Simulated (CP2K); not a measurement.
# AM1 run of P2 (diphosphorus)

What is the vertical ionisation energy of P2 (diphosphorus) at AM1? 

Program for the calculation: CP2K 2026.2.

5 further runs of the same task are left out: 5 that didn't finish.

**The experiment to reproduce.**

From NIST CCCBDB, for the gas: vertical ionisation energy 10.62 eV.

How close the calculation comes is told below.

## (1) The system as given

P2 has 2 atoms, charge 0, and is taken as a singlet. As SMILES, `P#P`. Geometry: the measured bond length.

Bond lengths: P1–P2 1.893 Å.

## (2) The energy at AM1

Contents of molecule.inp:

```
&GLOBAL
 PROJECT molecule
 RUN_TYPE ENERGY
 PRINT_LEVEL MEDIUM
&END GLOBAL
&FORCE_EVAL
 METHOD QUICKSTEP
 &DFT
  CHARGE 0
  MULTIPLICITY 1
  &QS
   METHOD AM1
   EPS_DEFAULT 1.0E-10
   &SE
    &COULOMB
     CUTOFF [angstrom] 50
     RC_RANGE [angstrom] 0
    &END COULOMB
    &EXCHANGE
     CUTOFF [angstrom] 50
     RC_RANGE [angstrom] 0
    &END EXCHANGE
   &END SE
  &END QS
  &POISSON
   PERIODIC NONE
   POISSON_SOLVER ANALYTIC
  &END POISSON
  &SCF
   SCF_GUESS ATOMIC
   EPS_SCF 1.0E-07
   MAX_SCF 100
   ADDED_MOS 8
   &DIAGONALIZATION
    ALGORITHM STANDARD
   &END DIAGONALIZATION
   &MIXING
    METHOD DIRECT_P_MIXING
    ALPHA 0.4
   &END MIXING
  &END SCF
  &PRINT
   &MOMENTS
    PERIODIC F
    REFERENCE COM
    MAX_MOMENT 1
   &END MOMENTS
   &MO ON
    ENERGIES T
    OCCUPATION_NUMBERS T
    NDIGITS 6
    &EACH
     QS_SCF 0
    &END EACH
    ADD_LAST NUMERIC
   &END MO
   &HIRSHFELD OFF
   &END HIRSHFELD
  &END PRINT
 &END DFT
 &SUBSYS
  &CELL
   ABC [angstrom] 8 8 9.9
   PERIODIC NONE
  &END CELL
  &COORD
   P      0.000000     0.000000     0.000000
   P      0.000000     0.000000     1.893400
  &END COORD
  &TOPOLOGY
   &CENTER_COORDINATES
   &END CENTER_COORDINATES
  &END TOPOLOGY
 &END SUBSYS
&END FORCE_EVAL
```

Launch:

```console
$ OMP_NUM_THREADS=1 cp2k.psmp molecule.inp > molecule.out
```

The log of the run:

```text
CP2K| version string:                                       CP2K version 2026.2
[...]
 GLOBAL| Method name                                                        CP2K
[...]
 GLOBAL| Run type                                                         ENERGY
[...]
 *** WARNING in qs_environment.F:2210 :: More added MOs requested than     ***
 *** available. The full set of unoccupied MOs will be used. Use           ***
 *** 'ADDED_MOS -1' to always use all available MOs and to get rid of this ***
[...]
                             - Atoms:                                          2
[...]
                             - Spherical basis functions:                      8
[...]
 Number of electrons:                                                         10
[...]
     1 P_Mix/Diag. 0.40E+00    0.0     1.00000000        -7.9890834030 -7.99E+00
[...]
    12 DIIS/Diag.  0.14E-07    0.0     0.00000002        -9.2995023231 -3.64E-09
  *** SCF run converged in    12 steps ***
  Core-core repulsion energy [eV]:                            162.03106541308426
  Core Hamiltonian energy [eV]:                              -382.26677575937504
  Two-electron integral energy [eV]:                          -65.63323408418579
  Electronic energy [eV]:                                    -415.08339280146788
  Total energy [eV]:                                         -253.05232738838362
  Atomic reference energy [eV]:                               255.42772119546589
  Heat of formation [kcal/mol]:                                54.77788684785876
[...]
 SE_DIPOLE| Moment [Debye]          0.00000000      -0.00000000       0.00000000
 SE_DIPOLE| Derivative [a.u.]       0.00000000       0.00000000       0.00000000
 ENERGY| Total FORCE_EVAL ( QS ) energy [hartree]             -9.299502323084290
[...]
```

Wall time 0.2 s (1 thread of Arm Neoverse V2, shared host).

## (3) The doublet cation at the same level

Contents of molecule.inp:

```
&GLOBAL
  PROJECT molecule
  RUN_TYPE ENERGY
  PRINT_LEVEL MEDIUM
&END

&FORCE_EVAL
  METHOD QUICKSTEP
  &DFT
    CHARGE 1
    MULTIPLICITY 2
    SPIN_POLARIZED T
    &QS
      METHOD AM1
      EPS_DEFAULT 1.0E-10
      &SE
        &COULOMB
          CUTOFF [angstrom] 50
          RC_RANGE [angstrom] 0
        &END
        &EXCHANGE
          CUTOFF [angstrom] 50
          RC_RANGE [angstrom] 0
        &END
      &END
    &END
    &POISSON
      PERIODIC NONE
      POISSON_SOLVER ANALYTIC
    &END
    &SCF
      SCF_GUESS ATOMIC
      EPS_SCF 1.0E-07
      MAX_SCF 100
      ADDED_MOS 8
      &DIAGONALIZATION
        ALGORITHM STANDARD
      &END
      &MIXING
        METHOD DIRECT_P_MIXING
        ALPHA 0.4
      &END
    &END
    &PRINT
      &MOMENTS
        PERIODIC F
        REFERENCE COM
        MAX_MOMENT 1
      &END
      &MO ON
        ENERGIES T
        OCCUPATION_NUMBERS T
        NDIGITS 6
        &EACH
          QS_SCF 0
        &END
        ADD_LAST NUMERIC
      &END
      &HIRSHFELD OFF
      &END
    &END
  &END
  &SUBSYS
    &CELL
      ABC [angstrom] 8 8 9.9
      PERIODIC NONE
    &END
    &COORD
      P      0.000000     0.000000     0.000000
      P      0.000000     0.000000     1.893400
    &END
    &TOPOLOGY
      &CENTER_COORDINATES
      &END
    &END
  &END
&END
```

Launch:

```console
$ OMP_NUM_THREADS=1 cp2k.psmp molecule.inp > molecule.out
```

The log of the run:

```text
CP2K| version string:                                       CP2K version 2026.2
[...]
 GLOBAL| Method name                                                        CP2K
[...]
 GLOBAL| Run type                                                         ENERGY
[...]
 *** WARNING in qs_environment.F:2191 :: More ADDED_MOs requested for beta ***
 *** spin than available.                                                  ***
 *** WARNING in qs_environment.F:2210 :: More added MOs requested than     ***
 *** available. The full set of unoccupied MOs will be used. Use           ***
 *** 'ADDED_MOS -1' to always use all available MOs and to get rid of this ***
[...]
                             - Atoms:                                          2
[...]
                             - Spherical basis functions:                      8
[...]
 Number of electrons:                                                          5
[...]
     1 P_Mix/Diag. 0.40E+00    0.0     0.56250000        -7.5738803252 -7.57E+00
[...]
    11 DIIS/Diag.  0.49E-07    0.0     0.00000004        -8.9075985701 -2.56E-06
  *** SCF run converged in    11 steps ***
  Core-core repulsion energy [eV]:                            162.03106541308426
  Core Hamiltonian energy [eV]:                              -347.20133778268746
  Two-electron integral energy [eV]:                         -114.43562312109943
  Electronic energy [eV]:                                    -404.41914934323717
  Total energy [eV]:                                         -242.38808393015290
  Atomic reference energy [eV]:                               255.42772119546589
  Heat of formation [kcal/mol]:                               300.70120269186293
[...]
 SE_DIPOLE| Moment [Debye]          0.00000000       0.00000000       0.00000000
 SE_DIPOLE| Derivative [a.u.]       0.00000000       0.00000000       0.00000000
 ENERGY| Total FORCE_EVAL ( QS ) energy [hartree]             -8.907598570065081
[...]
```

Run time: 0.2 s. Hardware: 1 thread of Arm Neoverse V2, shared host.

## (4) Results

At AM1:

| quantity | value |
| --- | --- |
| singlet P2: total energy | -9.29950 Eh |
| singlet P2: dipole moment | 0.00 D |
| singlet P2: HOMO energy | -10.67 eV |
| singlet P2: LUMO energy | -2.50 eV |
| singlet P2: HOMO–LUMO gap | 8.17 eV |
| singlet P2: heat of formation | 54.8 kcal/mol |
| doublet cation: total energy | -8.90760 Eh |
| doublet cation: HOMO energy (highest over α and β) | -17.10 eV |
| doublet cation: LUMO energy (lowest over α and β) | -10.66 eV |
| doublet cation: heat of formation | 300.7 kcal/mol |
| vertical ionisation energy (to the doublet cation) | 10.664 eV |

**Reading.** The vertical ionisation energy comes to 10.66 eV (1029 kJ/mol). The measured vertical value is 10.62 eV (NIST CCCBDB): this level is 0.04 eV (0.4 %) too high.
